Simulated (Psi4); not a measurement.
# CH4O (methanol): PBE0/def2-TZVP

What is the energy change on altering one bond length of CH4O (methanol) at PBE0/def2-TZVP? 

The results are computed with Psi4 1.11.

1 further run of the same task is left out (it didn't finish).

**What was measured.**

From NIST CCCBDB, for the gas: dipole moment 1.7 D.

How close the calculation comes is told below.

### 1 The system as given

CH4O has 6 atoms, charge 0, and is taken as a singlet. As SMILES, `CO`. The coordinates come from a PBE0-D4/def2-TZVP relaxation.

Bond lengths: C1–O2 1.409 Å, C1–H3 1.090 Å, C1–H4 1.097 Å, C1–H5 1.097 Å, O2–H6 0.959 Å. Angles: C1–O2–H6 108.5°, O2–C1–H3 107.0°, O2–C1–H4 112.4°, O2–C1–H5 112.4°, H3–C1–H4 108.1°, H3–C1–H5 108.1°, H4–C1–H5 108.6°.

### 2 Energy and forces at PBE0/def2-TZVP

calc.in

```
memory 1.6 GB

molecule system {
  0 1
  C     -0.088400    -0.207400    -0.275700
  O     -0.165000     0.316500     1.030100
  H     -0.864700    -0.968400    -0.360900
  H      0.878800    -0.683600    -0.479200
  H     -0.272700     0.554400    -1.043400
  H      0.512100     0.988500     1.129100
  units angstrom
  symmetry c1
}

set {
  basis def2-TZVP
  puream true
  e_convergence 1e-09
  d_convergence 1e-08
  scf_type pk
  dft_radial_points 99
  dft_spherical_points 590
}

e, wfn = gradient('pbe0', return_wfn=True)
oeprop(wfn, 'LOWDIN_CHARGES', 'WIBERG_LOWDIN_INDICES', 'DIPOLE', title='PBE0')
```

Launch:

```sh
psi4 -i calc.in -o calc.out -n 1
```

calc.out:

```text
[...]
  Running in c1 symmetry.
[...]
  Nuclear repulsion =   40.458002606553038
[...]
  Multiplicity = 1
[...]
  Nalpha       = 9
  Nbeta        = 9
[...]
    Number of basis functions: 86
[...]
   @RKS iter   1:  -115.44378360943129   -3.04047e-01   7.82046e-03 DIIS/ADIIS
[...]
   @RKS iter  10:  -115.63726317842999   -7.81597e-13   2.29829e-09 DIIS
[...]
    Orbital Energies [Eh]
    ---------------------
    Doubly Occupied:
       1A    -19.202736     2A    -10.258954     3A     -1.050282
       4A     -0.702691     5A     -0.525802     6A     -0.454096
       7A     -0.441210     8A     -0.350120     9A     -0.289690
[...]
  @RKS Final Energy:  -115.63726317842999
   => Energetics <=
    Nuclear Repulsion Energy =             40.4580026065530376
    One-Electron Energy =                -237.3071082821911943
    Two-Electron Energy =                  92.8908748661569348
    DFT Exchange-Correlation Energy =     -11.6790323689487696
    Empirical Dispersion Energy =           0.0000000000000000
    VV10 Nonlocal Energy =                  0.0000000000000000
    Total Energy =                       -115.6372631784299898
[...]
  -Total Gradient:
     Atom            X                  Y                   Z
    ------   -----------------  -----------------  -----------------
       1       -0.000009861842    -0.000013722313    -0.000022489540
       2        0.000088517149     0.000113515322     0.000029124832
       3        0.000008468869    -0.000010999724    -0.000017258427
       4       -0.000014475423    -0.000001646659    -0.000013906469
       5        0.000000229029    -0.000017838271    -0.000003803123
       6       -0.000072727522    -0.000069280750     0.000028078425
[...]
 Multipole Moments:
 ------------------------------------------------------------------------------------
     Multipole            Electronic (a.u.)      Nuclear  (a.u.)        Total (a.u.)
 ------------------------------------------------------------------------------------
 L = 1.  Multiply by 2.5417464519 to convert [e a0] to [Debye]
 Dipole X            :         -0.1953374            0.6406786            0.4453412
 Dipole Y            :          0.6034466           -0.3895885            0.2138581
 Dipole Z            :          1.7216862           -2.1569239           -0.4352377
 Magnitude           :                                                    0.6584041
[...]
```

It took 28 s on 1 thread of Intel Xeon Platinum 8259CL at 2.50GHz (Skylake/Cascade Lake), shared host; peak memory 0.72 GiB.

### 3 The distorted shape, same level

ch4o.inp

```
memory 1600 MB

molecule m {
  0 1
  C
  O 1 1.409061
  H 1 1.090423 2 107.04901
  H 1 1.097112 3 108.07198 2 121.29757
  H 1 1.097119 3 108.07886 4 117.4041
  H 2 1.2468 1 108.52951 3 179.8684
  units angstrom
  symmetry c1
}

set {
  puream               true
  e_convergence        1e-09
  d_convergence        1e-08
  scf_type             pk
  dft_radial_points    99
  dft_spherical_points 590
}

E, wfn = gradient("pbe0/def2-TZVP", return_wfn=True)
oeprop(wfn, "MULLIKEN_CHARGES", "DIPOLE", "WIBERG_LOWDIN_INDICES", title="PBE0")
```

Launch:

```sh
psi4 ch4o.inp ch4o.out -n 1
```

ch4o.out, cut to the lines that bear on the results:

```text
[...]
  Running in c1 symmetry.
[...]
  Nuclear repulsion =   39.232302295224123
[...]
  Multiplicity = 1
[...]
  Nalpha       = 9
  Nbeta        = 9
[...]
    Number of basis functions: 86
[...]
   @RKS iter   1:  -115.37046203232684   -3.52950e-01   7.99641e-03 DIIS/ADIIS
[...]
   @RKS iter  10:  -115.59334517340285   -2.19131e-11   5.48568e-09 DIIS
[...]
  @RKS Final Energy:  -115.59334517340285
   => Energetics <=
    Nuclear Repulsion Energy =             39.2323022952241232
    One-Electron Energy =                -235.0190335595121951
    Two-Electron Energy =                  91.7916674029380175
    DFT Exchange-Correlation Energy =     -11.5982813120527961
    Empirical Dispersion Energy =           0.0000000000000000
    VV10 Nonlocal Energy =                  0.0000000000000000
    Total Energy =                       -115.5933451734028523
[...]
  -Total Gradient:
     Atom            X                  Y                   Z
    ------   -----------------  -----------------  -----------------
       1        0.000015566003     0.008212998603    -0.001314652367
       2        0.000261221436     0.105405166753    -0.038971883918
       3       -0.000007571092    -0.001904766203    -0.001690848524
       4       -0.000167475270    -0.000498032492     0.000744908196
       5        0.000165624248    -0.000488629843     0.000743316553
       6       -0.000267364556    -0.110727536205     0.040490546137
[...]
 Multipole Moments:
 ------------------------------------------------------------------------------------
     Multipole            Electronic (a.u.)      Nuclear  (a.u.)        Total (a.u.)
 ------------------------------------------------------------------------------------
 L = 1.  Multiply by 2.5417464519 to convert [e a0] to [Debye]
 Dipole X            :          0.0006870           -0.0022545           -0.0015674
 Dipole Y            :          0.3086316           -0.9080044           -0.5993728
 Dipole Z            :          1.7683543           -2.1036259           -0.3352716
 Magnitude           :                                                    0.6867731
[...]
  Mulliken Charges: (a.u.)
   Center  Symbol    Alpha    Beta     Spin     Total
       1     C     3.09296  3.09296  0.00000 -0.18591
       2     O     4.22561  4.22561  0.00000 -0.45122
       3     H     0.43596  0.43596  0.00000  0.12808
[...]
```

It took 45 s on 1 thread of Intel Xeon Platinum 8259CL at 2.50GHz (Skylake/Cascade Lake), shared host; peak memory 0.72 GiB.

### 4 Summary of results

At PBE0/def2-TZVP:

| quantity | value |
| --- | --- |
| first shape: total energy | -115.63726 Eh |
| first shape: dipole moment | 1.67 D |
| first shape: HOMO energy | -7.88 eV |
| first shape: LUMO energy | 1.11 eV |
| first shape: HOMO–LUMO gap | 8.99 eV |
| first shape: largest force on an atom | 0.008 eV/Å |
| distorted shape: total energy | -115.59335 Eh |
| distorted shape: dipole moment | 1.75 D |
| distorted shape: HOMO energy | -7.69 eV |
| distorted shape: LUMO energy | -0.46 eV |
| distorted shape: HOMO–LUMO gap | 7.23 eV |
| distorted shape: largest force on an atom | 6.063 eV/Å |
| energy change with the O2–H6 bond stretched from 0.959 to 1.247 Å | 1.195 eV |

With the O2–H6 bond stretched from 0.959 to 1.247 Å the energy rises by 1.20 eV (115 kJ/mol). The measured dipole moment is 1.70 D (NIST CCCBDB); the computed value is 0.03 D (1.6 %) too low.
